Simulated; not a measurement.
Unnamed-code input:

Unnamed-code input:
```yaml
crystal:
  lattice:
    - [0.0, 2.3837862562, 2.3837862562]
    - [2.3837862562, 0.0, 2.3837862562]
    - [2.3837862562, 2.3837862562, 0.0]
  atoms:
    - { symbol: Cd, position: [0.5, 0.5, 0.5] }
    - { symbol: O, position: [0.0, 0.0, 0.0] }
kpoints:
  mp_grid: { grid: [15, 15, 15] }
  band_path:
    path:
      - [[0.0, 0.0, 0.0], [0.5, 0.0, 0.5], [0.625, 0.25, 0.625]]  # Γ-X-U
      - [[0.375, 0.375, 0.75], [0.0, 0.0, 0.0], [0.5, 0.5, 0.5], [0.5, 0.25, 0.75], [0.5, 0.0, 0.5]]  # K-Γ-L-W-X
    npoints: 18
basis: { xc_grid: 2 }
hamiltonian:
  xc: pbe
  pseudopotentials: { kind: paw }
scf:
  n_extra_bands: 8
  convergence: { dr2_threshold: 0.0000000001 }
  occupations: { method: gaussian, width: 0.05 }
checkpoint: { write: metal.run }
output:
  forces: true
  stress: true
  eigenvalues: true
  cutoff_correction: 700 eV
  dos:
    e_range: [-15.0, 12.0]
    de: 0.05
    nscf_kmesh: { grid: [22, 22, 22] }
    projected: { site_lists: { cell: [Cd, O] } }
```

Output (shortened):

```
Pseudopotentials: kind: paw
Pseudopotential: Cd, paw, valence charge 20
Pseudopotential: O, paw, valence charge 6
Functional definition: PBE
Crystal: 2 atoms, lattice volume = 27.091 Å³
Basis set: ecut = 420 eV, 531 PW (Γ), exchange–correlation on 48×48×48 points (8 copies of the dense FFT grid, shifted against one another)
Bands: 21, of which v1, the nominal top of the filled ones, is band 13 counted from 1 (12 counted from 0)
Symmetry: 48 space group operations
Space group: Fm-3m (ITA 225), of the structure as read, at distance tolerance 3.0e-5 Å
k-points: 120 of 3375
Initial wavefunctions: pseudopotential atomic-orbital guess
Eigensolver: davidson
Functional: x = pbe(κ = 0.804, μ = 0.2195149727645171), c = pbe(β = 0.06672455060314922)
SCF iter   1: F=—  HF=-8821.439985 eV  |F-HF|=—  |Δ(HF+E_count)|=         —  Δρ=1.03e-3  dr2=1.62e-4  ethr=1.77e-3  ⟨swp⟩=5.2  Hψ=10747  notcnv=0  defer=21
all-band conjugate gradients solve this SCF's bands
preconditioner: auto → none
SCF iter   2: F=—  HF=-8821.440275 eV  |F-HF|=—  |Δ(HF+E_count)|=   2.90e-4  Δρ=3.30e-4  dr2=5.79e-6  ethr=6.23e-7  ⟨swp⟩=2.9  Hψ=4917  notcnv=0  defer=249
SCF iter   3: F=—  HF=-8821.440313 eV  |F-HF|=—  |Δ(HF+E_count)|=   3.88e-5  Δρ=1.57e-4  dr2=1.45e-6  ethr=2.23e-8  ⟨swp⟩=2.3  Hψ=3138  notcnv=0  defer=249
SCF iter   4: F=—  HF=-8821.440318 eV  |F-HF|=—  |Δ(HF+E_count)|=   4.82e-6  Δρ=6.59e-6  dr2=6.83e-9  ethr=5.58e-9  ⟨swp⟩=2.0  Hψ=3197  notcnv=0  defer=249
SCF iter   5: F=—  HF=-8821.440318 eV  |F-HF|=—  |Δ(HF+E_count)|=   6.81e-9  Δρ=2.55e-6  dr2=1.56e-9  ethr=2.63e-11  ⟨swp⟩=2.0  Hψ=3197  notcnv=0  defer=249
SCF iter   6: F=—  HF=-8821.440318 eV  |F-HF|=—  |Δ(HF+E_count)|=  3.13e-10  Δρ=7.81e-7  dr2=1.64e-10  ethr=5.98e-12  ⟨swp⟩=1.7  Hψ=2241  notcnv=0  defer=249
SCF iter   7: F=-8821.440318 eV  HF=-8821.440318 eV  |F-HF|=1.82e-12  |Δ(HF+E_count)|=  3.27e-11  Δρ=4.09e-8  dr2=3.30e-13  ethr=1.00e-12  ⟨swp⟩=7.4  Hψ=9280  notcnv=0
the last iteration of the SCF fills more bands at one k-point than at another …
SCF 1 converged in 7 iterations: F = -8821.440318 eV  dr2 = 3.30e-13
NSCF: frozen V_eff on 110 k-points
NSCF: frozen V_eff on 328 k-points
SCF converged after 7 iterations
Free energy (F): -8821.440318 eV
Harris-Foulkes:  -8821.440318 eV  (|F-HF|=1.82e-12)
Internal energy: -8821.440243 eV  (E = F + TS)
E sigma→0 (E₀):  -8821.440281 eV
Entropy (-TS):   -0.000075 eV (-0.038 meV/atom)
Estimated correction to a cutoff of 700 eV: -0.009077 eV
Fermi energy:    11.896257 eV
--- Per-component energies (eV) ---
  E_band       = -371.815209
  E_kinetic    = 678.668502
  E_local      = -3113.840635  (includes V_loc(G=0)·N_el)
  E_nonlocal   = 83.727466
  E_hartree    = 1436.616199
  E_xc         = -249.867642
  E_vxc        = -314.948649  (∫ρ·V_xc dr)
  E_paw        = -4242.963770  (= ΣΔE_a)
  E_vpaw       = -578.656680  (= ΣTr[D̂ρ^β])
  E_aug_tail   = 0.002373  (compensation charges beyond the density's cutoff)
  E_ewald      = -3413.782738
  E_smearing   = -0.000075  (= −TS)
  E_closure    = 0.000000  (closes the sum)
  Σ components = -8821.440318   (vs F -8821.440318, Δ=0.00e0)
  [band-id]    e_kinetic+e_local+e_nonlocal+2·e_hartree+e_vxc+e_vpaw+e_augmentation_tail = -371.815223   (vs E_band -371.815209, Δ=-1.37e-5)
--- Forces (eV/Å), atoms counted from 1 ---
  atom   1  Cd     0.00000000     0.00000000     0.00000000
  atom   2  O      0.00000000     0.00000000     0.00000000
  max |Σ_I F_I| component: 0.0 eV/Å
--- Stress (GPa, compression-positive) ---
        0.003758       0.000000       0.000000
        0.000000       0.003758       0.000000
        0.000000       0.000000       0.003758
  P = ⅓ Tr σ = 0.0038 GPa (0.038 kbar)
  The stress holds the Pulay correction. Without it, at fixed plane waves, as pw.x and ABINIT print it: P = -0.4956 GPa
  The stress includes an estimate of the error left by incomplete SCF convergence (largest component 0.0000 GPa).
--- Band table (eV; the first three rows and the last of 120) ---
  k-point 0: bands = ["-88.5429", "-49.6313", "-49.6313", "-49.6313", "-5.2033", "5.2150", "5.2150", "5.2150", "5.4923", "5.4923", "10.6472", "10.6472", "10.6472", "11.3536", "26.3316", "28.5821", "28.5821", "28.5821", "29.4072", "29.4072", "29.4072"]
  k-point 1: bands = ["-88.5428", "-49.6319", "-49.6314", "-49.6314", "-5.1753", "5.2006", "5.2247", "5.2247", "5.4633", "5.4633", "10.1022", "10.7025", "10.7025", "11.9619", "25.8045", "27.9259", "28.0885", "28.0885", "29.6505", "29.6505", "30.5907"]
  k-point 2: bands = ["-88.5428", "-49.6335", "-49.6316", "-49.6316", "-5.0950", "5.1517", "5.2252", "5.2252", "5.4125", "5.4125", "9.4136", "10.8563", "10.8563", "12.8445", "24.4554", "27.1525", "27.1525", "27.7227", "30.0306", "30.0306", "32.1723"]
  k-point 119: bands = ["-88.5419", "-49.6405", "-49.6400", "-49.6365", "-4.5284", "5.0276", "5.1204", "5.1708", "5.8251", "5.9825", "8.9856", "9.0950", "10.1716", "17.6030", "20.4981", "20.5219", "22.5349", "29.5215", "30.4472", "36.1832", "36.8854"]
  band table: 21 of 21 bands, residual norms ≤ 1.0e-3 eV
```

Cost: very roughly 9 core-seconds on shared cores.

Symmetry was held in the PBE relaxation. The measured gap is 0.84 eV (lower of two indirect gaps; 0 K or low temperature; 100 K; as given in E. Menéndez-Proupin, G. Gutiérrez, E. Palmero et al., Physical Review B (2004), arXiv:cond-mat/0405700), which this level misses. Scalar-relativistic: spin–orbit coupling is off unless named, which matters more the heavier the elements.

Potentials: the later of the program's two PAW sets.

The unnamed code is a plane-wave DFT program.
